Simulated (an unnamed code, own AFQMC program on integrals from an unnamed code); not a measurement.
# CHB (singlet): quantum Monte Carlo beside coupled cluster, cc-pVTZ

Aim: compute CHB (singlet) with auxiliary-field quantum Monte Carlo on the same integrals as coupled cluster, and set the energies side by side.

Method: cc-pVTZ, frozen cores; program: unnamed code, Gaussian basis, and an in-house AFQMC program on its integrals; all values are calculated.

The runs, in order: CCSD(T) on RHF; PBE (unrestricted); r2SCAN (unrestricted); CCSDT(Q) on RHF; PBE0 (unrestricted); B3LYP (unrestricted); CCSD(T) on RHF; CCSD(T) on RHF; wB97M-V (unrestricted); B2PLYP (unrestricted); Phaseless AFQMC, CISD trial on RHF; Phaseless AFQMC, single-determinant trial on RHF; Free-projection AFQMC, CISD trial on RHF; UHF; CCSD(T) on UHF; CCSDT(Q) on UHF; Phaseless AFQMC, CISD trial on UHF; Phaseless AFQMC, single-determinant trial on UHF; Free-projection AFQMC, CISD trial on UHF.

1 further run of the same task is left out (for a known fault of the program).

**1. The system**

The geometry is a PBE0/def2-TZVP stationary point (not a proven minimum).

3 atoms, charge 0, spin multiplicity 1.

Atoms are counted from 1 here; the program's logs count them from 0.

Bond lengths: B1–C2 1.464 Å, B1–H3 1.177 Å. Angles: C2–B1–H3 180.0°.

**2. CCSD(T) on RHF**

File in.yaml:

```yaml
crystal:
  periodic: [false, false, false]
  atoms:
    - {symbol: B, position_ang: [0.000000, 0.000000, 0.095674]}
    - {symbol: C, position_ang: [0.000000, 0.000000, -1.368483]}
    - {symbol: H, position_ang: [0.000000, 0.000000, 1.272810]}
basis:
  gaussian: {orbitals: cc-pVTZ}
magnetization: {spin_polarized: false}
correlation: {method: ccsd_t, electrons: outside_noble_gas, hamiltonian_folder: ham}
```

Launch:

```bash
dft run in.yaml --threads 1 --pin off --events-out ev --progress --plain --max-ram 16896MiB --backend cuda --devices 0, --max-vram 18GiB
```

Standard output, cut to the lines that bear on the results:

```text
Functional definition: HF
  name "HF"
  cite "Fock, Z. Phys. 61, 126 (1930) doi:10.1007/BF01340294"
  parent pbe
[...]
430 factors; integrals over basis functions are off by at most 1.4e-3 eV
[...]
mean field -1711.97705824 eV, -62.9139964704 hartree, gradient 1.3e-6 eV, S^2 0.000000; 6 other end points of the search recorded, 0 dependent functions left out; unrestricted orbitals would lower it
[...]
determinant -1711.97705824 eV, -62.9139964704 hartree, with singles and doubles -1718.42353980 eV, -63.1509002984 hartree
determinant -1708.26989899 eV, -62.7777608811 hartree, with singles and doubles -1716.02806013 eV, -63.0628680440 hartree
unrestricted determinant -1713.10339305 eV, -62.9553885113 hartree, S^2 1.0108
2 core orbitals not correlated: weight in the atoms' cores, before any rotation towards them, 1.000 or more for the frozen orbitals, at most 0.000 for the correlated occupied ones
reference -1711.97705824 eV, -62.9139964704 hartree; 4, 4 occupied and 68, 68 virtual orbitals, 430 factors
second order -5.38826732 eV of doubles, -0.00000000 eV of singles
cycle   1  -6.30298107 eV  change   -3.8e-1 eV  update   2.2e-2
[...]
cycle  12  -6.32350790 eV  change    4.8e-7 eV  update   5.2e-6
perturbative correction -0.29407660 eV, -0.0108071157 hartree
Total energy: -1718.59464273 eV, -63.1571882151 hartree
```

Run time: 5.5 s. Hardware: 1 × NVIDIA H100 80GB HBM3 with 1 thread of AMD EPYC 7R13 (Zen 3), shared host; peak host memory 0.82 GiB.

From the report: correlation -6.6176 eV; T1 0.016; largest double amplitude 0.11.

This run also writes the integrals to the folder ham.

**3. PBE (unrestricted)**

Changes to in.yaml since step 2:

```diff
@@ -8,3 +8,4 @@
   gaussian: {orbitals: cc-pVTZ}
-magnetization: {spin_polarized: false}
-correlation: {method: ccsd_t, electrons: outside_noble_gas, hamiltonian_folder: ham}
+magnetization: {spin_polarized: true, initial_magnetization: 0}
+hamiltonian: {xc: {name: PBE}}
+output: {orbitals: {seedname: orbitals}}
```

Launch:

```bash
dft run in.yaml --threads 1 --pin off --events-out ev --progress --plain --max-ram 5632MiB --backend cpu
```

Standard output, cut to the lines that bear on the results:

```text
Functional definition: PBE
  name "PBE"
  cite "Perdew, Burke & Ernzerhof, Phys. Rev. Lett. 77, 3865 (1996) doi:10.1103/PhysRevLett.77.3865"
  parent pbe
[...]
436 factors; their error is unknown
[...]
mean field -1720.76652461 eV, -63.2370034019 hartree, gradient 7.2e-6 eV, S^2 1.004459; 15 other end points of the search recorded, 0 dependent functions left out
reference -1720.76655404 eV, -63.2370044836 hartree; 6, 6 occupied and 68, 68 virtual orbitals, 436 factors
Total energy: -1720.76655404 eV, -63.2370044836 hartree
```

It took 6 s on 1 thread of AMD EPYC 7R13 (Zen 3), shared host; peak memory 0.73 GiB.

From the report: ⟨S²⟩ of the determinant 1.004 (pure singlet: 0.00). The determinant is far from a pure spin state, so its energy mixes those of several spin states (harmless only where they are near-degenerate, as at dissociation).

**4. r2SCAN (unrestricted)**

Changes to in.yaml since step 3:

```diff
@@ -9,3 +9,2 @@
 magnetization: {spin_polarized: true, initial_magnetization: 0}
-hamiltonian: {xc: {name: PBE}}
-output: {orbitals: {seedname: orbitals}}
+hamiltonian: {xc: {name: r2SCAN}}
```

Same command.

Standard output, cut to the lines that bear on the results:

```text
Functional definition: r2SCAN
  name "r2SCAN"
  cite "Furness, Kaplan, Ning, Perdew & Sun, J. Phys. Chem. Lett. 11, 8208 (2020) doi:10.1021/acs.jpclett.0c02405"
  cite "Furness, Kaplan, Ning, Perdew & Sun, J. Phys. Chem. Lett. 11, 9248 (2020) doi:10.1021/acs.jpclett.0c03077"
  parent r2scan
[...]
436 factors; their error is unknown
[...]
mean field -1722.41333930 eV, -63.2975227256 hartree, gradient 1.9e-5 eV, S^2 1.009276; 10 other end points of the search recorded, 0 dependent functions left out
reference -1722.41334992 eV, -63.2975231160 hartree; 6, 6 occupied and 68, 68 virtual orbitals, 436 factors
Total energy: -1722.41334992 eV, -63.2975231160 hartree
```

Wall time 7 s (1 thread of AMD EPYC 7R13 (Zen 3), shared host); peak memory 0.73 GiB.

From the report: ⟨S²⟩ of the determinant 1.009 (pure singlet: 0.00). The determinant is far from a pure spin state, so its energy mixes those of several spin states (harmless only where they are near-degenerate, as at dissociation).

**5. CCSDT(Q) on RHF**

Changes to in.yaml since step 4:

```diff
@@ -8,3 +8,3 @@
   gaussian: {orbitals: cc-pVTZ}
-magnetization: {spin_polarized: true, initial_magnetization: 0}
-hamiltonian: {xc: {name: r2SCAN}}
+magnetization: {spin_polarized: false}
+correlation: {method: ccsdt_q, electrons: outside_noble_gas}
```

Launch:

```bash
dft run in.yaml --threads 1 --pin off --events-out ev --progress --plain --max-ram 16896MiB --backend cuda --devices 0, --max-vram 18GiB
```

Standard output, cut to the lines that bear on the results:

```text
Functional definition: HF
  name "HF"
  cite "Fock, Z. Phys. 61, 126 (1930) doi:10.1007/BF01340294"
  parent pbe
[...]
876 factors; integrals over basis functions are off by at most 1.7e-7 eV
[...]
mean field -1711.97706474 eV, -62.9139967094 hartree, gradient 2.1e-6 eV, S^2 0.000000; 6 other end points of the search recorded, 0 dependent functions left out; unrestricted orbitals would lower it
[...]
determinant -1711.97706474 eV, -62.9139967094 hartree, with singles and doubles -1718.42356692 eV, -63.1509012949 hartree
determinant -1708.26990456 eV, -62.7777610858 hartree, with singles and doubles -1716.02807844 eV, -63.0628687171 hartree
unrestricted determinant -1713.10340190 eV, -62.9553888366 hartree, S^2 1.0108
2 core orbitals not correlated: weight in the atoms' cores, before any rotation towards them, 1.000 or more for the frozen orbitals, at most 0.000 for the correlated occupied ones
reference -1711.97706474 eV, -62.9139967094 hartree; 4, 4 occupied and 68, 68 virtual orbitals, 876 factors
second order -5.38829285 eV of doubles, -0.00000000 eV of singles
cycle   1  -5.95168017 eV  change   -5.6e-1 eV  update   8.2e-2
[...]
cycle  29  -6.71247278 eV  change    7.7e-7 eV  update   3.1e-7
perturbative correction -0.07995118 eV, -0.0029381518 hartree
WARN: these amplitudes may be one of several solutions (largest doubles amplitude 0.55, level shift 0.00 eV)
Total energy: -1718.76948870 eV, -63.1636136860 hartree
```

It took 8.5 s on 1 × NVIDIA H100 80GB HBM3 with 1 thread of AMD EPYC 7R13 (Zen 3), shared host; peak host memory 0.84 GiB.

From the report: correlation -6.7924 eV; T1 0.016; largest double amplitude 0.55. The report flags that the cluster equations may have other roots.

**6. PBE0 (unrestricted)**

Changes to in.yaml since step 5:

```diff
@@ -8,3 +8,4 @@
   gaussian: {orbitals: cc-pVTZ}
-magnetization: {spin_polarized: false}
-correlation: {method: ccsdt_q, electrons: outside_noble_gas}
+magnetization: {spin_polarized: true, initial_magnetization: 0}
+hamiltonian: {xc: {name: PBE0}}
+output: {orbitals: {seedname: orbitals}}
```

Launch:

```bash
dft run in.yaml --threads 1 --pin off --events-out ev --progress --plain --max-ram 5632MiB --backend cpu
```

Standard output, cut to the lines that bear on the results:

```text
Functional definition: PBE0
  name "PBE0"
  cite "Adamo & Barone, J. Chem. Phys. 110, 6158 (1999) doi:10.1063/1.478522"
  cite "Perdew, Burke & Ernzerhof, Phys. Rev. Lett. 77, 3865 (1996) doi:10.1103/PhysRevLett.77.3865"
  parent pbe
[...]
445 factors; their error is unknown
[...]
mean field -1721.02830843 eV, -63.2466237801 hartree, gradient 1.6e-5 eV, S^2 1.005331; 6 other end points of the search recorded, 0 dependent functions left out
reference -1721.02833047 eV, -63.2466245897 hartree; 6, 6 occupied and 68, 68 virtual orbitals, 445 factors
Total energy: -1721.02833047 eV, -63.2466245897 hartree
```

Wall time 2.1 s (1 thread of AMD EPYC 7R13 (Zen 3), shared host); peak memory 0.73 GiB.

From the report: ⟨S²⟩ of the determinant 1.005 (pure singlet: 0.00). The determinant is far from a pure spin state, so its energy mixes those of several spin states (harmless only where they are near-degenerate, as at dissociation).

**7. B3LYP (unrestricted)**

Changes to in.yaml since step 6:

```diff
@@ -9,3 +9,2 @@
 magnetization: {spin_polarized: true, initial_magnetization: 0}
-hamiltonian: {xc: {name: PBE0}}
-output: {orbitals: {seedname: orbitals}}
+hamiltonian: {xc: {name: B3LYP}}
```

Launched as before.

Standard output, cut to the lines that bear on the results:

```text
Functional definition: B3LYP
  name "B3LYP"
  cite "Stephens, Devlin, Chabalowski & Frisch, J. Phys. Chem. 98, 11623 (1994) doi:10.1021/j100096a001"
  cite "Becke, Phys. Rev. A 38, 3098 (1988) doi:10.1103/PhysRevA.38.3098"
  cite "Lee, Yang & Parr, Phys. Rev. B 37, 785 (1988) doi:10.1103/PhysRevB.37.785"
  cite "Vosko, Wilk & Nusair, Can. J. Phys. 58, 1200 (1980) doi:10.1139/p80-159"
[...]
436 factors; their error is unknown
[...]
mean field -1723.71837396 eV, -63.3454818648 hartree, gradient 3.1e-5 eV, S^2 1.003786; 5 other end points of the search recorded, 0 dependent functions left out
reference -1723.71855592 eV, -63.3454885515 hartree; 6, 6 occupied and 68, 68 virtual orbitals, 436 factors
Total energy: -1723.71855592 eV, -63.3454885515 hartree
```

Run time: 2.2 s. Hardware: 1 thread of AMD EPYC 7R13 (Zen 3), shared host; peak memory 0.73 GiB.

From the report: ⟨S²⟩ of the determinant 1.004 (pure singlet: 0.00). The determinant is far from a pure spin state, so its energy mixes those of several spin states (harmless only where they are near-degenerate, as at dissociation).

**8. CCSD(T) on RHF**

Changes to in.yaml since step 7:

```diff
@@ -7,4 +7,4 @@
 basis:
-  gaussian: {orbitals: cc-pVTZ}
-magnetization: {spin_polarized: true, initial_magnetization: 0}
-hamiltonian: {xc: {name: B3LYP}}
+  gaussian: {orbitals: def2-TZVPP}
+magnetization: {spin_polarized: false}
+correlation: {method: ccsd_t, electrons: outside_noble_gas}
```

Launch:

```bash
dft run in.yaml --threads 1 --pin off --events-out ev --progress --plain --max-ram 16896MiB --backend cuda --devices 0, --max-vram 18GiB
```

Standard output, cut to the lines that bear on the results:

```text
Functional definition: HF
  name "HF"
  cite "Fock, Z. Phys. 61, 126 (1930) doi:10.1007/BF01340294"
  parent pbe
[...]
463 factors; integrals over basis functions are off by at most 1.2e-3 eV
[...]
mean field -1712.02291536 eV, -62.9156816886 hartree, gradient 3.8e-6 eV, S^2 0.000000; 5 other end points of the search recorded, 0 dependent functions left out; unrestricted orbitals would lower it
[...]
determinant -1712.02291536 eV, -62.9156816886 hartree, with singles and doubles -1718.44964129 eV, -63.1518595105 hartree
determinant -1708.31988521 eV, -62.7795978408 hartree, with singles and doubles -1716.06332979 eV, -63.0641641802 hartree
unrestricted determinant -1713.14870622 eV, -62.9570537397 hartree, S^2 1.0107
2 core orbitals not correlated: weight in the atoms' cores, before any rotation towards them, 1.000 or more for the frozen orbitals, at most 0.000 for the correlated occupied ones
reference -1712.02291536 eV, -62.9156816886 hartree; 4, 4 occupied and 70, 70 virtual orbitals, 463 factors
second order -5.36585785 eV of doubles, -0.00000000 eV of singles
cycle   1  -6.29233410 eV  change   -3.3e-1 eV  update   2.1e-2
[...]
cycle  12  -6.30905218 eV  change    2.1e-6 eV  update   4.5e-6
perturbative correction -0.29220182 eV, -0.0107382187 hartree
Total energy: -1718.62416936 eV, -63.1582732985 hartree
```

Run time: 5 s. Hardware: 1 × NVIDIA H100 80GB HBM3 with 1 thread of AMD EPYC 7R13 (Zen 3), shared host; peak host memory 0.82 GiB.

From the report: correlation -6.6013 eV; T1 0.016; largest double amplitude 0.10.

**9. CCSD(T) on RHF**

Changes to in.yaml since step 8:

```diff
@@ -7,3 +7,3 @@
 basis:
-  gaussian: {orbitals: def2-TZVPP}
+  gaussian: {orbitals: "def2-QZVPP.json"}
 magnetization: {spin_polarized: false}
```

Launched as before.

Standard output, cut to the lines that bear on the results:

```text
Functional definition: HF
  name "HF"
  cite "Fock, Z. Phys. 61, 126 (1930) doi:10.1007/BF01340294"
  parent pbe
[...]
868 factors; integrals over basis functions are off by at most 1.2e-3 eV
[...]
mean field -1712.09202227 eV, -62.9182213208 hartree, gradient 2.9e-6 eV, S^2 0.000000; 5 other end points of the search recorded, 0 dependent functions left out; unrestricted orbitals would lower it
[...]
determinant -1712.09202227 eV, -62.9182213208 hartree, with singles and doubles -1718.89709634 eV, -63.1683031801 hartree
determinant -1708.38779929 eV, -62.7820936372 hartree, with singles and doubles -1716.47357450 eV, -63.0792403952 hartree
unrestricted determinant -1713.22245532 eV, -62.9597639690 hartree, S^2 1.0114
2 core orbitals not correlated: weight in the atoms' cores, before any rotation towards them, 1.000 or more for the frozen orbitals, at most 0.000 for the correlated occupied ones
reference -1712.09202227 eV, -62.9182213208 hartree; 4, 4 occupied and 138, 138 virtual orbitals, 868 factors
second order -5.74441961 eV of doubles, -0.00000000 eV of singles
cycle   1  -6.56101679 eV  change   -4.9e-1 eV  update   2.5e-2
[...]
cycle  12  -6.59142102 eV  change    8.7e-6 eV  update   7.1e-6
perturbative correction -0.31707053 eV, -0.0116521272 hartree
Total energy: -1719.00051382 eV, -63.1721037025 hartree
```

Run time: 6.5 s. Hardware: 1 × NVIDIA H100 80GB HBM3 with 1 thread of AMD EPYC 7R13 (Zen 3), shared host; peak host memory 0.87 GiB.

From the report: correlation -6.9085 eV; T1 0.016; largest double amplitude 0.10.

**10. wB97M-V (unrestricted)**

File in.yaml:

```yaml
crystal:
  periodic: [false, false, false]
  atoms:
    - {symbol: B, position_ang: [0.000000, 0.000000, 0.095674]}
    - {symbol: C, position_ang: [0.000000, 0.000000, -1.368483]}
    - {symbol: H, position_ang: [0.000000, 0.000000, 1.272810]}
basis:
  gaussian: {orbitals: cc-pVTZ}
magnetization: {spin_polarized: true, initial_magnetization: 0}
hamiltonian: {xc: {name: wB97M-V}}
output: {orbitals: {seedname: orbitals}}
```

Launch:

```bash
dft run in.yaml --threads 1 --pin off --events-out ev --progress --plain --max-ram 5632MiB --backend cpu
```

Standard output, cut to the lines that bear on the results:

```text
Functional definition: wB97M-V
  name "wB97M-V"
  cite "Mardirossian & Head-Gordon, J. Chem. Phys. 144, 214110 (2016) doi:10.1063/1.4952647"
  cite "Becke, J. Chem. Phys. 107, 8554 (1997) doi:10.1063/1.475007"
  cite "Vydrov & Van Voorhis, J. Chem. Phys. 133, 244103 (2010) doi:10.1063/1.3521275"
  # Of w^i u^j: cxij and so on, Table III.
[...]
  gx(w, u) = 1 - cx + cx01*u + cx10*w
  gss(w, u) = css00 + css04*u^4 + css10*w + css20*w^2 + css43*w^4*u^3
  gos(w, u) = cos00 + cos10*w + (cos20 + cos21*u)*w^2 + (cos60 + cos61*u)*w^6
[...]
      + integral(e_c_pw_mod_opposite_spin*gos(b97_w_opposite, b97_u_opposite)) + vv10(b, c)
436 factors; their error is unknown
99 factors; integrals over basis functions are off by at most 9.4e-5 eV
[...]
mean field -1722.58635692 eV, -63.3038810058 hartree, gradient 1.0e-5 eV, S^2 1.001558; 7 other end points of the search recorded, 0 dependent functions left out
reference -1722.58639042 eV, -63.3038822371 hartree; 6, 6 occupied and 68, 68 virtual orbitals, 436 factors
Total energy: -1722.58639042 eV, -63.3038822371 hartree
```

Run time: 8.5 s. Hardware: 1 thread of AMD EPYC 7R13 (Zen 3), shared host; peak memory 0.73 GiB.

From the report: ⟨S²⟩ of the determinant 1.002 (pure singlet: 0.00). The determinant is far from a pure spin state, so its energy mixes those of several spin states (harmless only where they are near-degenerate, as at dissociation).

**11. B2PLYP (unrestricted)**

Changes to in.yaml since step 10:

```diff
@@ -9,3 +9,3 @@
 magnetization: {spin_polarized: true, initial_magnetization: 0}
-hamiltonian: {xc: {name: wB97M-V}}
-output: {orbitals: {seedname: orbitals}}
+hamiltonian: {xc: {name: B2PLYP}}
+correlation: {electrons: outside_noble_gas}
```

Launched as before.

Standard output, cut to the lines that bear on the results:

```text
Functional definition: B2PLYP
  name "B2PLYP"
  cite "Grimme, J. Chem. Phys. 124, 034108 (2006) doi:10.1063/1.2148954"
  cite "Becke, Phys. Rev. A 38, 3098 (1988) doi:10.1103/PhysRevA.38.3098"
  cite "Lee, Yang & Parr, Phys. Rev. B 37, 785 (1988) doi:10.1103/PhysRevB.37.785"
[...]
430 factors; integrals over basis functions are off by at most 1.4e-3 eV
[...]
mean field -1720.10144546 eV, -63.2125621942 hartree, gradient 3.9e-6 eV, S^2 1.005904; 7 other end points of the search recorded, 0 dependent functions left out
2 core orbitals not correlated: weight in the atoms' cores, before any rotation towards them, 1.000 or more for the frozen orbitals, at most 0.000 for the correlated occupied ones
reference -1720.10156033 eV, -63.2125664155 hartree; 4, 4 occupied and 68, 68 virtual orbitals, 430 factors
second order -6.20474962 eV of doubles, -0.00000000 eV of singles
Total energy: -1721.77684273 eV, -63.2741319081 hartree
```

Run time: 2.6 s. Hardware: 1 thread of AMD EPYC 7R13 (Zen 3), shared host; peak memory 0.84 GiB.

From the report: ⟨S²⟩ of the determinant 1.006 (pure singlet: 0.00). The determinant is far from a pure spin state, so its energy mixes those of several spin states (harmless only where they are near-degenerate, as at dissociation).

**12. Phaseless AFQMC, CISD trial on RHF**

It reads the integrals that the CCSD(T) run on this determinant wrote.

Launch:

```bash
afqmc ham --method phaseless --trial cisd --walkers 3400 --populations 20 --least-time 60 --time-step 0.005 --steps-per-block 50 --equilibration-blocks 28 --max-blocks 4000 --target-error 0.00017 --factor-cut 1e-05 --seed 4837 --release-times 0.24,0.51,0.99,1.62,2.4 --release-step 0.03 --release-every 3 --taylor-order 6
```

Standard output:

```text
orbitals 72  electrons 4 4  factors 430 of 430
reference energy -62.91399647 Eh
CCSD correlation -0.23238468 Eh in 15 cycles, weight of the determinant in the CISD state 0.8642
energy of the start -63.146375 Eh
 block  time / (1/Eh)  mean weight  energy / Eh
     1     0.250  1.0000  -63.144726
     2     0.500  0.9998  -63.147067
     3     0.750  0.9996  -63.149639
     4     1.000  1.0003  -63.151510
     5     1.250  0.9996  -63.152772
     6     1.500  1.0000  -63.153724
     7     1.750  0.9999  -63.153819
     8     2.000  1.0001  -63.154369
     9     2.250  1.0001  -63.154912
    10     2.500  0.9997  -63.155120
    13     3.250  1.0004  -63.158329
    16     4.000  1.0001  -63.157635
    19     4.750  1.0000  -63.157607
    22     5.500  1.0001  -63.158003
    25     6.250  1.0001  -63.158097
    28     7.000  1.0000  -63.157175
    31     7.750  1.0002  -63.156851
    34     8.500  1.0002  -63.158700
    37     9.250  0.9992  -63.158892
    40    10.000  1.0003  -63.158345
    43    10.750  1.0001  -63.158164
    46    11.500  1.0003  -63.159081
    49    12.250  0.9998  -63.159487
    52    13.000  0.9999  -63.159413
    55    13.750  1.0002  -63.159883
    58    14.500  0.9993  -63.158611
    61    15.250  1.0001  -63.158976
    64    16.000  1.0001  -63.160076
    67    16.750  1.0000  -63.160065
    70    17.500  1.0002  -63.159881
    73    18.250  0.9997  -63.160975
    76    19.000  0.9999  -63.159775
    79    19.750  1.0001  -63.160685
    82    20.500  1.0000  -63.161087
    85    21.250  0.9997  -63.160122
    88    22.000  1.0000  -63.158652
    91    22.750  1.0000  -63.159727
    94    23.500  0.9999  -63.160944
    97    24.250  0.9996  -63.159217
   100    25.000  1.0005  -63.159601
   103    25.750  0.9998  -63.161572
   106    26.500  1.0001  -63.160835
   109    27.250  1.0001  -63.162470
   112    28.000  1.0002  -63.159052
   115    28.750  0.9996  -63.160626
   118    29.500  0.9998  -63.161204
   121    30.250  1.0000  -63.161562
   124    31.000  0.9999  -63.160343
   127    31.750  1.0000  -63.160234
   130    32.500  0.9997  -63.160862
   133    33.250  1.0003  -63.160647
   136    34.000  1.0000  -63.159548
error from the spread of 20 populations
released: time / (1/Eh)  energy / Eh  error  mean overlap
  0.24  -63.160138  0.000152  1.0007
  0.51  -63.160610  0.000181  0.9995
  0.99  -63.160959  0.000218  0.9965
  1.62  -63.161036  0.000250  0.9976
  2.40  -63.160948  0.000262  1.0005
energy -63.159838 +/- 0.000165 Eh
```

Hardware: 1 × NVIDIA H100 80GB HBM3 with 2 threads of AMD EPYC 7R13 (Zen 3), shared host.

Energy -1718.6668 ± 0.0045 eV. The run doesn't count as converged. Caveats: constraint bias not in the error; halves of the run differ.

(Part 1 of 2 ends here.)
